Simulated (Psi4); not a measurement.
# CH4O (methanol) at BLYP/def2-TZVP

What is the energy change on altering one bond length of CH4O (methanol) at BLYP/def2-TZVP? The job is set up through a Python script.

The results are computed with Psi4 1.11.

1 further run of the same task is left out (set aside as unsound or not needed).

**What was measured.**

From NIST CCCBDB, for the gas: dipole moment 1.7 D.

How close the calculation comes is told below.

**1. Starting point**

CH4O has 6 atoms, charge 0, and is taken as a singlet. SMILES: `CO`. The coordinates come from a PBE0-D4/def2-TZVP relaxation.

Bond lengths: C1–O2 1.409 Å, C1–H3 1.090 Å, C1–H4 1.097 Å, C1–H5 1.097 Å, O2–H6 0.959 Å. Angles: C1–O2–H6 108.5°, O2–C1–H3 107.0°, O2–C1–H4 112.4°, O2–C1–H5 112.4°, H3–C1–H4 108.1°, H3–C1–H5 108.1°, H4–C1–H5 108.6°.

**2. The energy at BLYP/def2-TZVP**

The input, run.py:

```python
import psi4

psi4.set_memory('1600 MB')
psi4.set_num_threads(1)
psi4.core.set_output_file('run.log', False)

geom = psi4.geometry("""
C     -0.088400    -0.207400    -0.275700
O     -0.165000     0.316500     1.030100
H     -0.864700    -0.968400    -0.360900
H      0.878800    -0.683600    -0.479200
H     -0.272700     0.554400    -1.043400
H      0.512100     0.988500     1.129100
symmetry c1
no_reorient
no_com
""")

psi4.set_options({
    'basis': 'def2-TZVP',
    'puream': True,
    'e_convergence': 1e-09,
    'd_convergence': 1e-08,
    'scf_type': 'pk',
    'dft_radial_points': 99,
    'dft_spherical_points': 590,
})

e_tot, wfn = psi4.energy("blyp", molecule=geom, return_wfn=True)
psi4.oeprop(wfn, "MULLIKEN_CHARGES", "MAYER_INDICES", "LOWDIN_CHARGES")
print(f'total energy {e_tot:.8f} hartree = {e_tot * 27.211386:.5f} eV')
```

Command:

```sh
$ python run.py
```

run.log:

```text
[...]
  Running in c1 symmetry.
[...]
  Nuclear repulsion =   40.458002606553038
[...]
  Multiplicity = 1
[...]
  Nalpha       = 9
  Nbeta        = 9
[...]
    Number of basis functions: 86
[...]
   @RKS iter   1:  -115.39292565116114   -1.11951e-01   1.02750e-02 ADIIS/DIIS
[...]
   @RKS iter  10:  -115.73172717051740   -1.69962e-11   9.39745e-09 DIIS
[...]
    Orbital Energies [Eh]
    ---------------------
    Doubly Occupied:
       1A    -18.768189     2A     -9.944126     3A     -0.928110
       4A     -0.611745     5A     -0.455518     6A     -0.386489
       7A     -0.375736     8A     -0.286696     9A     -0.224184
[...]
  @RKS Final Energy:  -115.73172717051740
   => Energetics <=
    Nuclear Repulsion Energy =             40.4580026065530376
    One-Electron Energy =                -237.2862452754717140
    Two-Electron Energy =                  96.5822572080343207
    DFT Exchange-Correlation Energy =     -15.4857417096330447
    Empirical Dispersion Energy =           0.0000000000000000
    VV10 Nonlocal Energy =                  0.0000000000000000
    Total Energy =                       -115.7317271705174022
[...]
 Multipole Moments:
 ------------------------------------------------------------------------------------
     Multipole            Electronic (a.u.)      Nuclear  (a.u.)        Total (a.u.)
 ------------------------------------------------------------------------------------
 L = 1.  Multiply by 2.5417464519 to convert [e a0] to [Debye]
 Dipole X            :          3.4507282           -3.0177036            0.4330246
 Dipole Y            :         -2.0155967            2.2270422            0.2114456
 Dipole Z            :        -11.4367108           11.0212607           -0.4154501
 Magnitude           :                                                    0.6362533
[...]
  Mulliken Charges: (a.u.)
   Center  Symbol    Alpha    Beta     Spin     Total
       1     C     3.06775  3.06775  0.00000 -0.13550
       2     O     4.21965  4.21965  0.00000 -0.43930
       3     H     0.44553  0.44553  0.00000  0.10895
       4     H     0.45531  0.45531  0.00000  0.08938
       5     H     0.45532  0.45532  0.00000  0.08936
       6     H     0.35644  0.35644  0.00000  0.28711
   Total alpha =  9.00000, Total beta =  9.00000, Total charge =  0.00000
  Lowdin Charges: (a.u.)
   Center  Symbol    Alpha    Beta     Spin     Total
[...]
```

Standard output:

```text
total energy -115.73172717 hartree = -3149.22070 eV
```

It took 27 s on 1 thread of Intel Xeon Platinum 8259CL at 2.50GHz (Skylake/Cascade Lake), shared host; peak memory 0.72 GiB.

**3. The distorted shape, same level**

The input, ch4o.xyz:

```xyz
6
CH4O
C     -0.291520    -0.408990    -0.305399
O     -0.368120     0.114910     1.000401
H     -1.067820    -1.169990    -0.390599
H      0.675680    -0.885190    -0.508899
H     -0.475820     0.352810    -1.073099
H      0.512100     0.988500     1.129100
```

The input, job.py:

```python
import psi4

psi4.set_memory('1600 MB')
psi4.set_num_threads(1)
psi4.set_output_file('run.log', False)

with open('ch4o.xyz') as f:
    atoms = ''.join(f.readlines()[2:])
mol = psi4.geometry('0 1\n' + atoms + 'symmetry c1\nno_reorient\nno_com')

psi4.set_options({
    'basis': 'def2-TZVP',
    'puream': True,
    'e_convergence': 1e-09,
    'd_convergence': 1e-08,
    'scf_type': 'pk',
    'dft_radial_points': 99,
    'dft_spherical_points': 590,
})

E, wfn = psi4.energy('BLYP', molecule=mol, return_wfn=True)
psi4.oeprop(wfn, 'WIBERG_LOWDIN_INDICES', 'LOWDIN_CHARGES', 'MAYER_INDICES')
print(f'total energy {E:.8f} hartree = {E * 27.211386:.5f} eV')
```

Command:

```sh
$ python job.py
```

run.log:

```text
[...]
  Running in c1 symmetry.
[...]
  Nuclear repulsion =   39.232308465703966
[...]
  Multiplicity = 1
[...]
  Nalpha       = 9
  Nbeta        = 9
[...]
    Number of basis functions: 86
[...]
   @RKS iter   1:  -115.32480917909550   -1.38924e-01   1.03919e-02 DIIS/ADIIS
[...]
   @RKS iter  11:  -115.69578851484212   -2.41585e-12   3.68222e-09 DIIS
[...]
    Orbital Energies [Eh]
    ---------------------
    Doubly Occupied:
       1A    -18.786196     2A     -9.942890     3A     -0.895001
       4A     -0.593476     5A     -0.429575     6A     -0.383989
       7A     -0.370573     8A     -0.281609     9A     -0.217620
[...]
  @RKS Final Energy:  -115.69578851484212
   => Energetics <=
    Nuclear Repulsion Energy =             39.2323084657039658
    One-Electron Energy =                -234.9920292502351060
    Two-Electron Energy =                  95.4476115228595745
    DFT Exchange-Correlation Energy =     -15.3836792531705537
    Empirical Dispersion Energy =           0.0000000000000000
    VV10 Nonlocal Energy =                  0.0000000000000000
    Total Energy =                       -115.6957885148421212
[...]
 Multipole Moments:
 ------------------------------------------------------------------------------------
     Multipole            Electronic (a.u.)      Nuclear  (a.u.)        Total (a.u.)
 ------------------------------------------------------------------------------------
 L = 1.  Multiply by 2.5417464519 to convert [e a0] to [Debye]
 Dipole X            :          9.9845222           -9.5430035            0.4415186
 Dipole Y            :          4.4652548           -4.2491059            0.2161489
 Dipole Z            :        -10.4893783           10.0671701           -0.4222082
 Magnitude           :                                                    0.6480114
[...]
```

Standard output:

```text
total energy -115.69578851 hartree = -3148.24276 eV
```

Run time: 19 s. Hardware: 1 thread of Intel Xeon Platinum 8259CL at 2.50GHz (Skylake/Cascade Lake), shared host; peak memory 0.72 GiB.

**4. Outcome**

At BLYP/def2-TZVP:

```
                                                         quantity          value
                                        first shape: total energy  -115.73173 Eh
                                       first shape: dipole moment         1.62 D
                                         first shape: HOMO energy       -6.10 eV
                                         first shape: LUMO energy        0.14 eV
                                       first shape: HOMO–LUMO gap        6.24 eV
                                    distorted shape: total energy  -115.69579 Eh
                                   distorted shape: dipole moment         1.65 D
                                     distorted shape: HOMO energy       -5.92 eV
                                     distorted shape: LUMO energy       -1.56 eV
                                   distorted shape: HOMO–LUMO gap        4.36 eV
energy change with the O2–H6 bond stretched from 0.959 to 1.247 Å       0.978 eV
```

What this shows: With the O2–H6 bond stretched from 0.959 to 1.247 Å the energy rises by 0.98 eV (94.4 kJ/mol). The first shape isn't relaxed at this level, so the change isn't measured from a minimum. The measured dipole moment is 1.70 D (NIST CCCBDB); the computed value is 0.08 D (5 %) too low.
